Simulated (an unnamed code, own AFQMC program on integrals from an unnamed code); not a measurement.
# CH3Si+ (triplet): AFQMC on the coupled-cluster ladder, cc-pVTZ, part 2 of 2

unnamed code, Gaussian basis, and an in-house AFQMC program on its integrals; all values are calculated; cc-pVTZ, frozen cores.

**12. CCSD(T) on UHF**

Input file in.yaml:

```yaml
crystal:
  periodic: [false, false, false]
  atoms:
    - {symbol: Si, position_ang: [-0.002716, 0.000000, 0.492711]}
    - {symbol: C, position_ang: [0.023717, -0.000001, -1.396758]}
    - {symbol: H, position_ang: [0.630455, -1.216386, 1.069825]}
    - {symbol: H, position_ang: [0.630650, 1.216284, 1.069826]}
    - {symbol: H, position_ang: [-1.468051, 0.000117, 0.775218]}
basis:
  gaussian: {orbitals: cc-pVTZ}
total_charge: 1
magnetization: {spin_polarized: true, initial_magnetization: 2}
correlation: {method: ccsd_t, electrons: outside_noble_gas, hamiltonian_folder: ham}
```

Launch:

```bash
dft run in.yaml --threads 1 --pin off --events-out ev --progress --plain --max-ram 16896MiB --backend cuda --devices 0, --max-vram 18GiB
```

What it wrote (excerpt; [...] marks lines left out):

```text
Functional definition: HF
  name "HF"
  cite "Fock, Z. Phys. 61, 126 (1930) doi:10.1007/BF01340294"
  parent pbe
[...]
606 factors; integrals over basis functions are off by at most 1.2e-3 eV
[...]
mean field -8927.36420020 eV, -328.0745831726 hartree, gradient 6.5e-6 eV, S^2 2.008701; 12 other end points of the search recorded, 0 dependent functions left out
determinant -8927.36420020 eV, -328.0745831726 hartree, with singles and doubles -8933.60800185 eV, -328.3040386508 hartree
determinant -8927.26341229 eV, -328.0708792851 hartree, with singles and doubles -8933.49251508 eV, -328.2997945903 hartree
determinant -8925.37904880 eV, -328.0016302042 hartree, with singles and doubles -8931.52969730 eV, -328.2276623675 hartree
determinant -8924.04242383 eV, -327.9525101426 hartree, with singles and doubles -8930.26502767 eV, -328.1811866158 hartree
determinant -8927.36420020 eV, -328.0745831726 hartree, with singles and doubles -8933.48035988 eV, -328.2993478951 hartree
determinant -8927.26341229 eV, -328.0708792851 hartree, with singles and doubles -8933.36568215 eV, -328.2951335662 hartree
6 core orbitals not correlated: weight in the atoms' cores, before any rotation towards them, 1.000 or more for the frozen orbitals, at most 0.000 for the correlated occupied ones
reference -8927.36420020 eV, -328.0745831726 hartree; 6, 4 occupied and 94, 96 virtual orbitals, 606 factors
second order -4.94636856 eV of doubles, -0.00000000 eV of singles
cycle   1  -6.11615962 eV  change    6.0e-8 eV  update   3.7e-6
perturbative correction -0.20697928 eV, -0.0076063483 hartree
Total energy: -8933.68733910 eV, -328.3069542412 hartree
```

Run time: 7 s. Hardware: 1 × NVIDIA H100 80GB HBM3 with 1 thread of AMD EPYC 7R13 (Zen 3), shared host; peak host memory 1.9 GiB.

From the report: ⟨S²⟩ of the determinant 2.009 (pure triplet: 2.00); correlation -6.3231 eV; T1 0.031; largest double amplitude 0.06.

This run also writes the integrals to the folder ham.

**13. CCSD(T) on UHF**

in.yaml, as its differences from that of step 12:

```diff
@@ -9,5 +9,5 @@
 basis:
-  gaussian: {orbitals: cc-pVTZ}
+  gaussian: {orbitals: def2-TZVPP}
 total_charge: 1
 magnetization: {spin_polarized: true, initial_magnetization: 2}
-correlation: {method: ccsd_t, electrons: outside_noble_gas, hamiltonian_folder: ham}
+correlation: {method: ccsd_t, electrons: outside_noble_gas}
```

Launched as before.

What it wrote (excerpt; [...] marks lines left out):

```text
Functional definition: HF
  name "HF"
  cite "Fock, Z. Phys. 61, 126 (1930) doi:10.1007/BF01340294"
  parent pbe
[...]
662 factors; integrals over basis functions are off by at most 1.2e-3 eV
[...]
mean field -8927.33369492 eV, -328.0734621240 hartree, gradient 6.4e-6 eV, S^2 2.008671; 12 other end points of the search recorded, 0 dependent functions left out
determinant -8927.33369492 eV, -328.0734621240 hartree, with singles and doubles -8933.57128248 eV, -328.3026892392 hartree
determinant -8927.23246693 eV, -328.0697420643 hartree, with singles and doubles -8933.45569628 eV, -328.2984415244 hartree
determinant -8925.35270079 eV, -328.0006619326 hartree, with singles and doubles -8931.49537901 eV, -328.2264011935 hartree
determinant -8924.01738846 eV, -327.9515901096 hartree, with singles and doubles -8930.23464428 eV, -328.1800700467 hartree
determinant -8927.33369492 eV, -328.0734621240 hartree, with singles and doubles -8933.44459595 eV, -328.2980335949 hartree
determinant -8927.23246693 eV, -328.0697420643 hartree, with singles and doubles -8933.32891530 eV, -328.2937824096 hartree
6 core orbitals not correlated: weight in the atoms' cores, before any rotation towards them, 1.000 or more for the frozen orbitals, at most 0.000 for the correlated occupied ones
reference -8927.33369492 eV, -328.0734621240 hartree; 6, 4 occupied and 103, 105 virtual orbitals, 662 factors
second order -4.93738737 eV of doubles, -0.00000000 eV of singles
cycle   1  -6.11089957 eV  change    1.5e-6 eV  update   4.3e-6
perturbative correction -0.20639147 eV, -0.0075847466 hartree
Total energy: -8933.65098595 eV, -328.3056182876 hartree
```

It took 6 s on 1 × NVIDIA H100 80GB HBM3 with 1 thread of AMD EPYC 7R13 (Zen 3), shared host; peak host memory 1.9 GiB.

From the report: ⟨S²⟩ of the determinant 2.009 (pure triplet: 2.00); correlation -6.3173 eV; T1 0.031; largest double amplitude 0.06.

**14. CCSD(T) on UHF**

in.yaml, as its differences from that of step 13:

```diff
@@ -9,3 +9,3 @@
 basis:
-  gaussian: {orbitals: def2-TZVPP}
+  gaussian: {orbitals: "def2-QZVPP.json"}
 total_charge: 1
```

Launched as before.

What it wrote (excerpt; [...] marks lines left out):

```text
Functional definition: HF
  name "HF"
  cite "Fock, Z. Phys. 61, 126 (1930) doi:10.1007/BF01340294"
  parent pbe
[...]
1273 factors; integrals over basis functions are off by at most 1.1e-3 eV
[...]
mean field -8927.62956250 eV, -328.0843350573 hartree, gradient 2.7e-6 eV, S^2 2.008769; 13 other end points of the search recorded, 0 dependent functions left out
determinant -8927.62956250 eV, -328.0843350573 hartree, with singles and doubles -8934.25474894 eV, -328.3278061680 hartree
determinant -8927.52861443 eV, -328.0806252840 hartree, with singles and doubles -8934.13889955 eV, -328.3235487816 hartree
determinant -8925.64967221 eV, -328.0115754312 hartree, with singles and doubles -8932.16492804 eV, -328.2510066666 hartree
determinant -8924.31796434 eV, -327.9626360694 hartree, with singles and doubles -8930.93092690 eV, -328.2056579612 hartree
determinant -8927.62956250 eV, -328.0843350573 hartree, with singles and doubles -8934.03005380 eV, -328.3195487742 hartree
determinant -8927.52861443 eV, -328.0806252840 hartree, with singles and doubles -8933.91500596 eV, -328.3153208440 hartree
6 core orbitals not correlated: weight in the atoms' cores, before any rotation towards them, 1.000 or more for the frozen orbitals, at most 0.000 for the correlated occupied ones
reference -8927.62956250 eV, -328.0843350573 hartree; 6, 4 occupied and 205, 207 virtual orbitals, 1273 factors
second order -5.30674062 eV of doubles, -0.00000000 eV of singles
cycle   1  -6.40049113 eV  change    1.7e-7 eV  update   4.1e-6
perturbative correction -0.22720873 eV, -0.0083497667 hartree
Total energy: -8934.25726236 eV, -328.3278985347 hartree
```

Run time: 16 s. Hardware: 1 × NVIDIA H100 80GB HBM3 with 1 thread of AMD EPYC 7R13 (Zen 3), shared host; peak host memory 1.9 GiB.

From the report: ⟨S²⟩ of the determinant 2.009 (pure triplet: 2.00); correlation -6.6277 eV; T1 0.031; largest double amplitude 0.06.

**15. Phaseless AFQMC, CISD trial on UHF**

It reads the integrals that the CCSD(T) run on this determinant wrote.

Launch:

```bash
afqmc ham --method phaseless --trial cisd --walkers 400 --populations 10 --least-time 60 --time-step 0.005 --steps-per-block 50 --equilibration-blocks 28 --max-blocks 4000 --target-error 0.00019 --factor-cut 1e-05 --start spin_pure --seed 1100 --release-times 0.24,0.51,0.99,1.62,2.4 --release-step 0.03 --release-every 3 --taylor-order 6
```

What it wrote:

```text
orbitals 100  electrons 6 4  factors 602 of 606
reference energy -328.07458317 Eh
CCSD correlation -0.22476462 Eh in 16 cycles, weight of the determinant in the CISD state 0.8704
energy of the start -328.299309 Eh
 block  time / (1/Eh)  mean weight  energy / Eh
     1     0.250  1.0004  -328.296927
     2     0.500  1.0001  -328.299139
     3     0.750  1.0001  -328.300337
     4     1.000  1.0007  -328.302540
     5     1.250  0.9996  -328.303773
     6     1.500  0.9995  -328.304937
     7     1.750  0.9989  -328.305420
     8     2.000  0.9998  -328.306650
     9     2.250  1.0004  -328.307663
    10     2.500  0.9986  -328.307492
    19     4.750  1.0001  -328.306295
    28     7.000  1.0010  -328.308636
    37     9.250  1.0003  -328.308010
    46    11.500  1.0002  -328.307776
    55    13.750  1.0002  -328.306466
    64    16.000  1.0001  -328.306420
    73    18.250  0.9985  -328.306572
    82    20.500  0.9995  -328.307277
    91    22.750  0.9998  -328.309981
   100    25.000  1.0007  -328.307629
   109    27.250  0.9991  -328.309742
   118    29.500  1.0019  -328.305504
   127    31.750  0.9995  -328.310183
   136    34.000  1.0007  -328.309829
   145    36.250  0.9993  -328.307803
   154    38.500  1.0000  -328.307717
   163    40.750  1.0008  -328.309636
   172    43.000  0.9998  -328.310378
   181    45.250  0.9997  -328.309096
   190    47.500  0.9997  -328.309213
   199    49.750  1.0001  -328.307843
   208    52.000  1.0012  -328.309305
   217    54.250  1.0004  -328.305462
   226    56.500  1.0023  -328.308453
   235    58.750  1.0003  -328.308781
   244    61.000  0.9995  -328.309678
   253    63.250  1.0009  -328.305060
   262    65.500  1.0003  -328.308893
   271    67.750  1.0001  -328.311097
   280    70.000  1.0003  -328.305367
   289    72.250  1.0006  -328.305187
   298    74.500  0.9975  -328.308201
   307    76.750  1.0000  -328.308145
   316    79.000  0.9993  -328.306403
   325    81.250  0.9999  -328.304943
   334    83.500  1.0012  -328.308957
   343    85.750  1.0014  -328.308384
   352    88.000  0.9995  -328.307341
   361    90.250  0.9978  -328.308033
   370    92.500  0.9990  -328.305126
error from the spread of 10 populations
released: time / (1/Eh)  energy / Eh  error  mean overlap
  0.24  -328.308703  0.000244  0.9923
  0.51  -328.309076  0.000187  0.9861
  0.99  -328.309552  0.000148  0.9827
  1.62  -328.310004  0.000209  0.9714
  2.40  -328.309802  0.000359  0.9761
energy -328.308188 +/- 0.000189 Eh
```

Energy -8933.7209 ± 0.0051 eV. Caveats: constraint bias not in the error.

**16. Phaseless AFQMC, single-determinant trial on UHF**

It reads the integrals that the CCSD(T) run on this determinant wrote.

Launch:

```bash
afqmc ham --method phaseless --trial hf --walkers 400 --populations 10 --least-time 40 --time-step 0.005 --steps-per-block 20 --equilibration-blocks 112 --max-blocks 4000 --target-error 0.0009500000000000001 --factor-cut 1e-05 --start spin_pure --seed 8921 --taylor-order 6
```

What it wrote:

```text
orbitals 100  electrons 6 4  factors 602 of 606
reference energy -328.07458317 Eh
CCSD correlation -0.22476462 Eh in 16 cycles, weight of the determinant in the CISD state 0.8704
energy of the start -328.074675 Eh
 block  time / (1/Eh)  mean weight  energy / Eh
     1     0.100  1.0007  -328.124418
     2     0.200  1.0008  -328.158822
     3     0.300  1.0008  -328.185621
     4     0.400  1.0013  -328.202329
     5     0.500  1.0006  -328.220579
     6     0.600  1.0005  -328.237638
     7     0.700  1.0020  -328.241781
     8     0.800  1.0009  -328.249741
     9     0.900  1.0009  -328.255298
    10     1.000  1.0003  -328.265173
    16     1.600  0.9993  -328.288640
    31     3.100  1.0009  -328.298327
    46     4.600  0.9994  -328.298121
    61     6.100  1.0011  -328.297464
    76     7.600  1.0014  -328.303323
    91     9.100  0.9996  -328.315325
   106    10.600  1.0008  -328.308150
   121    12.100  1.0011  -328.312219
   136    13.600  1.0000  -328.324922
   151    15.100  0.9980  -328.315228
   166    16.600  0.9988  -328.299991
   181    18.100  0.9993  -328.306785
   196    19.600  1.0004  -328.307447
   211    21.100  1.0005  -328.300040
   226    22.600  0.9991  -328.314527
   241    24.100  0.9998  -328.312192
   256    25.600  1.0005  -328.307221
   271    27.100  0.9992  -328.307812
   286    28.600  1.0013  -328.298511
   301    30.100  1.0008  -328.305535
   316    31.600  0.9965  -328.317710
   331    33.100  1.0001  -328.319118
   346    34.600  0.9996  -328.313864
   361    36.100  1.0010  -328.304373
   376    37.600  0.9971  -328.305739
   391    39.100  0.9986  -328.301441
   406    40.600  1.0007  -328.321393
   421    42.100  1.0012  -328.307558
   436    43.600  1.0015  -328.312644
   451    45.100  0.9998  -328.310075
   466    46.600  1.0000  -328.305415
   481    48.100  1.0006  -328.304892
   496    49.600  1.0006  -328.311002
   511    51.100  0.9990  -328.308652
   526    52.600  1.0011  -328.303585
   541    54.100  1.0000  -328.301935
   556    55.600  1.0003  -328.307947
   571    57.100  1.0004  -328.302279
   586    58.600  1.0010  -328.301842
   601    60.100  0.9999  -328.307987
   616    61.600  1.0000  -328.318170
error from the spread of 10 populations
energy -328.309523 +/- 0.000904 Eh
```

Energy -8933.7572 ± 0.0246 eV. Caveats: constraint bias not in the error.

**17. Free-projection AFQMC, CISD trial on UHF**

It reads the integrals that the CCSD(T) run on this determinant wrote.

Launch:

```bash
afqmc ham --method free --trial cisd --walkers 400 --time-step 0.03 --max-blocks 4000 --target-error 0.00038 --factor-cut 1e-05 --seed 7357 --times 0,0.21,0.42,0.81,1.2,1.8,2.4,3 --taylor-order 8
```

What it wrote:

```text
orbitals 100  electrons 6 4  factors 602 of 606
reference energy -328.07458317 Eh
CCSD correlation -0.22476462 Eh in 16 cycles, weight of the determinant in the CISD state 0.8704
repeat  energy at the last time / Eh  error
    10  -328.308460  0.000371
    20  -328.308799  0.000321
    30  -328.309288  0.000326
time / (1/Eh)  energy / Eh  error  mean overlap
  0.00  -328.299389  0.000066  1.1490
  0.21  -328.303401  0.000082  1.1477
  0.42  -328.305287  0.000094  1.1459
  0.81  -328.306942  0.000153  1.1473
  1.20  -328.307732  0.000154  1.1432
  1.80  -328.308421  0.000174  1.1377
  2.40  -328.308502  0.000229  1.1489
  3.00  -328.309275  0.000314  1.1084
energy -328.309275 +/- 0.000314 Eh
```

Hardware: 1 × NVIDIA H100 80GB HBM3 with 2 threads of AMD EPYC 7R13 (Zen 3), shared host.

Energy -8933.7505 ± 0.0086 eV. The run doesn't count as converged. Caveats: remainder of the start not in the error; start not forgotten.

**18. AFQMC on the ladder**

On the ROHF determinant, counted from CCSD(T) (a yardstick, not exact):

```csv
level,energy (eV),from CCSD(T) (meV),statistical error (meV)
HF,-8927.2606,+6426.1,
MP2,-8932.2941,+1392.6,
CCSD,-8933.4777,+209.0,
CCSD(T),-8933.6867,0.0,
"Phaseless AFQMC, CISD trial, step 0.005, 400 walkers",-8933.7165,-29.9,4.4
"Phaseless AFQMC, single-determinant trial, step 0.005, 400 walkers",-8933.7850,-98.4,25.1
```

On the UHF determinant, counted from CCSD(T) (a yardstick, not exact):

```csv
level,energy (eV),from CCSD(T) (meV),statistical error (meV)
HF,-8927.3642,+6323.1,
MP2,-8932.3106,+1376.8,
CCSD,-8933.4804,+207.0,
CCSD(T),-8933.6873,0.0,
"Phaseless AFQMC, CISD trial, step 0.005, 400 walkers",-8933.7209,-33.6,5.1
"Phaseless AFQMC, single-determinant trial, step 0.005, 400 walkers",-8933.7572,-69.9,24.6
```

The functionals' totals stand on their own zeros and serve differences with other points: PBE -8942.519 eV; r2SCAN -8946.948 eV; PBE0 -8943.426 eV; B3LYP -8948.916 eV; wB97M-V -8946.875 eV; B2PLYP -8943.898 eV.

**19. What came out**

The summary covers parts 1 to 2.

| quantity | value |
| --- | --- |
| Phaseless AFQMC, CISD trial on ROHF from CCSD(T) | -29.9 ± 4.4 meV |
| Phaseless AFQMC, single-determinant trial on ROHF from CCSD(T) | -98.4 ± 25.1 meV |
| Phaseless AFQMC, CISD trial on UHF from CCSD(T) | -33.6 ± 5.1 meV |
| Phaseless AFQMC, single-determinant trial on UHF from CCSD(T) | -69.9 ± 24.6 meV |

On ROHF the phaseless walk with the CISD trial lies -29.9 meV from CCSD(T), 7 times its error bar. On UHF the phaseless walk with the CISD trial lies -33.6 meV from CCSD(T), 7 times its error bar. Error bars are statistical and leave out the constraint, the time step and what remains of the start.
